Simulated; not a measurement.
# BSi2H (quintet): one geometry, many settings

What do other methods and options give for BSi2H (quintet) at this geometry, and how long do they take?

Method: the settings change from run to run; program: unnamed code, Gaussian basis.

25 further runs of the same task are left out: 9 that didn't finish, 16 set aside as unsound or not needed. Runs told in other sessions of the task aren't counted.

### Step 1. The geometry

The geometry is a PBE0/def2-TZVP stationary point (not a proven minimum) of the parent state, kept for this charge and spin.

4 atoms, charge 0, spin multiplicity 5.

Atoms are counted from 1 here; the program's logs count them from 0.

Bond lengths: B1–Si2 1.951 Å, B1–Si3 1.944 Å, Si2–Si3 2.172 Å, Si2–H4 1.491 Å. Angles: Si2–B1–Si3 67.8°, B1–Si2–Si3 56.0°, B1–Si2–H4 129.0°, Si3–Si2–H4 175.1°, B1–Si3–Si2 56.3°.

### Step 2. CCSD on ROHF/cc-pVDZ

File in.yaml:

```yaml
crystal:
  periodic: [false, false, false]
  atoms:
    - {symbol: B, position_ang: [0.000000, -1.358854, -0.090412]}
    - {symbol: Si, position_ang: [0.000000, 0.218790, 1.056852]}
    - {symbol: Si, position_ang: [0.000000, 0.293674, -1.113422]}
    - {symbol: H, position_ang: [0.000000, 0.295418, 2.546020]}
basis:
  gaussian: {orbitals: cc-pVDZ, fitting: {mean_field: def2-universal-jkfit}}
magnetization: {spin_polarized: false, initial_magnetization: 4}
correlation: {method: ccsd, electrons: valence, diis_vectors: 1}
scf: {lower_state_search: off}
```

Started as:

```bash
$ dft run in.yaml --threads 1 --pin off --events-out ev --progress --plain --max-ram 2393MiB
```

The program printed (excerpt; [...] marks lines left out):

```text
Functional definition: HF
  name "HF"
  cite "Fock, Z. Phys. 61, 126 (1930) doi:10.1007/BF01340294"
  parent pbe
[...]
349 factors; integrals over basis functions are off by at most 3.3e-1 eV
[...]
mean field -16404.95968919 eV, -602.8711488965 hartree, gradient 1.8e-6 eV, S^2 6.000000; 0 other end points of the search recorded, 0 dependent functions left out
11 core orbitals not correlated: weight in the atoms' cores, before any rotation towards them, 1.000 or more for the frozen orbitals, at most 0.000 for the correlated occupied ones
reference -16404.95968919 eV, -602.8711488965 hartree; 8, 4 occupied and 36, 40 virtual orbitals, 349 factors
second order -5.61191062 eV of doubles, -0.14470194 eV of singles
cycle   1  -6.38818723 eV  change   -6.3e-1 eV  update   9.4e-2
[...]
cycle  27  -6.81043967 eV  change   -7.3e-7 eV  update   5.3e-6
Total energy: -16411.77012885 eV, -603.1214279380 hartree
Checks for a lower state left out: stability, starts, cluster_reference, orbital_swaps, neighbouring_geometries, increment
```

Wall time 1.2 s (1 thread of Arm Neoverse V1, shared host).

From the report: correlation -6.8104 eV; T1 0.052; largest double amplitude 0.05.

### Step 3. CCSDT/STO-3G

File in.yaml:

```yaml
crystal:
  periodic: [false, false, false]
  atoms:
    - {symbol: B, position_ang: [0.000000, -1.358854, -0.090412]}
    - {symbol: Si, position_ang: [0.000000, 0.218790, 1.056852]}
    - {symbol: Si, position_ang: [0.000000, 0.293674, -1.113422]}
    - {symbol: H, position_ang: [0.000000, 0.295418, 2.546020]}
basis:
  gaussian: {orbitals: STO-3G}
magnetization: {spin_polarized: true, initial_magnetization: 4}
hamiltonian: {xc: {name: r2SCAN}}
correlation: {method: ccsdt, electrons: valence}
scf: {lower_state_search: light}
output: {forces: true}
```

Same command.

The program printed (excerpt; [...] marks lines left out):

```text
Functional definition: r2SCAN
  name "r2SCAN"
  cite "Furness, Kaplan, Ning, Perdew & Sun, J. Phys. Chem. Lett. 11, 8208 (2020) doi:10.1021/acs.jpclett.0c02405"
  cite "Furness, Kaplan, Ning, Perdew & Sun, J. Phys. Chem. Lett. 11, 9248 (2020) doi:10.1021/acs.jpclett.0c03077"
  parent r2scan
[...]
434 factors; integrals over basis functions are off by at most 2.4e-8 eV
[...]
mean field -16244.98206589 eV, -596.9920796770 hartree, gradient 5.0e-6 eV, S^2 6.012529; 5 other end points of the search recorded, 0 dependent functions left out
11 core orbitals not correlated: weight in the atoms' cores, before any rotation towards them, 0.999 or more for the frozen orbitals, at most 0.000 for the correlated occupied ones
reference -16212.99228907 eV, -595.8164770625 hartree; 8, 4 occupied and 5, 9 virtual orbitals, 434 factors
second order -2.64747627 eV of doubles, -0.17128802 eV of singles
cycle   1  -3.20041049 eV  change   -3.8e-1 eV  update   9.1e-2
[...]
cycle  23  -3.72641359 eV  change   -1.1e-7 eV  update   6.4e-7
[...]
Total energy: -16216.71870266 eV, -595.9534202361 hartree
Atom 0 at     0.000000    -1.358854    -0.090412 Å, force    -0.000000    -0.957238    -0.914197 eV/Å
Atom 1 at     0.000000     0.218790     1.056852 Å, force    -0.000000     1.196776     4.612382 eV/Å
Atom 2 at     0.000000     0.293674    -1.113422 Å, force    -0.000000    -0.115484    -2.986780 eV/Å
Atom 3 at     0.000000     0.295418     2.546020 Å, force     0.000000    -0.124054    -0.711406 eV/Å
Dipole moment:     0.000000     0.198741    -0.085969 e Å
```

Wall time 11 s (1 thread of Arm Neoverse V1, shared host).

From the report: ⟨S²⟩ of the determinant 6.013 (pure quintet: 6.00); correlation -3.7264 eV; T1 0.017; largest double amplitude 0.12. The orbitals are Kohn-Sham ones, so correlation energy and T1 don't compare with those on Hartree-Fock orbitals.

### Step 4. BCCD on UHF/cc-pVDZ

in.yaml, as its differences from that of step 3:

```diff
@@ -8,7 +8,4 @@
 basis:
-  gaussian: {orbitals: STO-3G}
+  gaussian: {orbitals: cc-pVDZ}
 magnetization: {spin_polarized: true, initial_magnetization: 4}
-hamiltonian: {xc: {name: r2SCAN}}
-correlation: {method: ccsdt, electrons: valence}
-scf: {lower_state_search: light}
-output: {forces: true}
+correlation: {method: bccd, electrons: outside_noble_gas, diis_vectors: 4}
```

The command is unchanged.

The program printed (excerpt; [...] marks lines left out):

```text
Functional definition: HF
  name "HF"
  cite "Fock, Z. Phys. 61, 126 (1930) doi:10.1007/BF01340294"
  parent pbe
[...]
545 factors; integrals over basis functions are off by at most 1.2e-3 eV
[...]
mean field -16405.26319860 eV, -602.8823026618 hartree, gradient 2.5e-6 eV, S^2 6.068172; 14 other end points of the search recorded, 0 dependent functions left out
determinant -16405.26319860 eV, -602.8823026618 hartree, with singles and doubles -16411.77753055 eV, -603.1216999455 hartree
determinant -16404.58459978 eV, -602.8573646152 hartree, with singles and doubles -16411.04710772 eV, -603.0948574013 hartree
determinant -16403.87812115 eV, -602.8314020044 hartree, with singles and doubles -16410.54272497 eV, -603.0763216772 hartree
determinant -16403.77099312 eV, -602.8274651219 hartree, with singles and doubles -16410.46083907 eV, -603.0733124258 hartree
determinant -16403.32546110 eV, -602.8110921221 hartree, with singles and doubles -16409.76158364 eV, -603.0476152629 hartree
determinant -16403.20064546 eV, -602.8065052319 hartree, with singles and doubles -16409.77346458 eV, -603.0480518795 hartree
determinant -16403.19607326 eV, -602.8063372067 hartree, with singles and doubles -16409.91590363 eV, -603.0532864180 hartree
determinant -16403.01777000 eV, -602.7997846827 hartree, with singles and doubles -16409.38811904 eV, -603.0338906919 hartree
11 core orbitals not correlated: weight in the atoms' cores, before any rotation towards them, 1.000 or more for the frozen orbitals, at most 0.000 for the correlated occupied ones
reference -16405.26319860 eV, -602.8823026618 hartree; 8, 4 occupied and 36, 40 virtual orbitals, 545 factors
second order -5.37116330 eV of doubles, -0.00000000 eV of singles
cycle   1  -6.50072725 eV  change    1.4e-2 eV  update   1.5e-2
[...]
cycle  17  -6.50393284 eV  change    2.9e-6 eV  update   1.4e-5
Total energy: -16411.76713144 eV, -603.1213177851 hartree
```

Wall time 12 s (1 thread of Arm Neoverse V1, shared host).

From the report: ⟨S²⟩ of the determinant 6.068 (pure quintet: 6.00); correlation -6.5039 eV; largest double amplitude 0.06.

### Step 5. CCSD(T) on ROHF/cc-pVDZ

in.yaml, as its differences from that of step 4:

```diff
@@ -9,3 +9,3 @@
   gaussian: {orbitals: cc-pVDZ}
-magnetization: {spin_polarized: true, initial_magnetization: 4}
-correlation: {method: bccd, electrons: outside_noble_gas, diis_vectors: 4}
+magnetization: {spin_polarized: false, initial_magnetization: 4}
+correlation: {method: ccsd_t, electrons: outside_noble_gas, diis_vectors: 2}
```

The command is unchanged.

The program printed (excerpt; [...] marks lines left out):

```text
Functional definition: HF
  name "HF"
  cite "Fock, Z. Phys. 61, 126 (1930) doi:10.1007/BF01340294"
  parent pbe
[...]
545 factors; integrals over basis functions are off by at most 1.2e-3 eV
[...]
mean field -16404.96070997 eV, -602.8711864098 hartree, gradient 6.3e-6 eV, S^2 6.000000; 14 other end points of the search recorded, 0 dependent functions left out
[...]
determinant -16404.96070997 eV, -602.8711864098 hartree, with singles and doubles -16411.75830217 eV, -603.1209933155 hartree
determinant -16403.64064776 eV, -602.8226750180 hartree, with singles and doubles -16410.53477197 eV, -603.0760294100 hartree
determinant -16403.34996846 eV, -602.8119927511 hartree, with singles and doubles -16410.43758180 eV, -603.0724577370 hartree
determinant -16402.92779800 eV, -602.7964782727 hartree, with singles and doubles -16409.91047280 eV, -603.0530868386 hartree
determinant -16402.48286215 eV, -602.7801271818 hartree, with singles and doubles -16409.17673453 eV, -603.0261224544 hartree
determinant -16402.39076819 eV, -602.7767427913 hartree, with singles and doubles -16409.36244156 eV, -603.0329470621 hartree
11 core orbitals not correlated: weight in the atoms' cores, before any rotation towards them, 1.000 or more for the frozen orbitals, at most 0.000 for the correlated occupied ones
reference -16404.96070997 eV, -602.8711864098 hartree; 8, 4 occupied and 36, 40 virtual orbitals, 545 factors
second order -5.61460138 eV of doubles, -0.14471000 eV of singles
cycle   1  -6.79862502 eV  change   -1.0e-3 eV  update   7.1e-3
[...]
cycle  22  -6.81068320 eV  change   -4.3e-6 eV  update   7.7e-6
perturbative correction -0.36705816 eV, -0.0134891384 hartree
Total energy: -16412.13845133 eV, -603.1349635393 hartree
```

Run time: 12 s. Hardware: 1 thread of Arm Neoverse V1, shared host.

From the report: correlation -7.1777 eV; T1 0.052; largest double amplitude 0.05.

### Step 6. CCSD(T)/STO-3G

in.yaml, as its differences from that of step 5:

```diff
@@ -8,4 +8,7 @@
 basis:
-  gaussian: {orbitals: cc-pVDZ}
-magnetization: {spin_polarized: false, initial_magnetization: 4}
-correlation: {method: ccsd_t, electrons: outside_noble_gas, diis_vectors: 2}
+  gaussian: {orbitals: STO-3G}
+magnetization: {spin_polarized: true, initial_magnetization: 4}
+hamiltonian: {xc: {name: r2SCAN}}
+correlation: {method: ccsd_t, electrons: outside_noble_gas}
+accuracy: high
+scf: {lower_state_search: off}
```

Launched as before.

The program printed (excerpt; [...] marks lines left out):

```text
Functional definition: r2SCAN
  name "r2SCAN"
  cite "Furness, Kaplan, Ning, Perdew & Sun, J. Phys. Chem. Lett. 11, 8208 (2020) doi:10.1021/acs.jpclett.0c02405"
  cite "Furness, Kaplan, Ning, Perdew & Sun, J. Phys. Chem. Lett. 11, 9248 (2020) doi:10.1021/acs.jpclett.0c03077"
  parent r2scan
[...]
453 factors; integrals over basis functions are off by at most 5.0e-9 eV
[...]
mean field -16244.98209305 eV, -596.9920806754 hartree, gradient 1.6e-8 eV, S^2 6.012530; 0 other end points of the search recorded, 0 dependent functions left out
11 core orbitals not correlated: weight in the atoms' cores, before any rotation towards them, 0.999 or more for the frozen orbitals, at most 0.000 for the correlated occupied ones
reference -16212.99227754 eV, -595.8164766389 hartree; 8, 4 occupied and 5, 9 virtual orbitals, 453 factors
second order -2.64749250 eV of doubles, -0.17127663 eV of singles
cycle   1  -3.20042342 eV  change   -3.8e-1 eV  update   8.1e-2
[...]
cycle  28  -3.53861080 eV  change  -2.3e-10 eV  update   1.5e-9
perturbative correction -0.13457857 eV, -0.0049456713 hartree
Total energy: -16216.66546692 eV, -595.9514638585 hartree
Checks for a lower state left out: stability, starts, cluster_reference, orbital_swaps, neighbouring_geometries, increment
```

Run time: 5.5 s. Hardware: 1 thread of Arm Neoverse V1, shared host.

From the report: ⟨S²⟩ of the determinant 6.013 (pure quintet: 6.00); correlation -3.6732 eV; T1 0.018; largest double amplitude 0.10. The orbitals are Kohn-Sham ones, so correlation energy and T1 don't compare with those on Hartree-Fock orbitals.

(Part 1 of 2 ends here.)
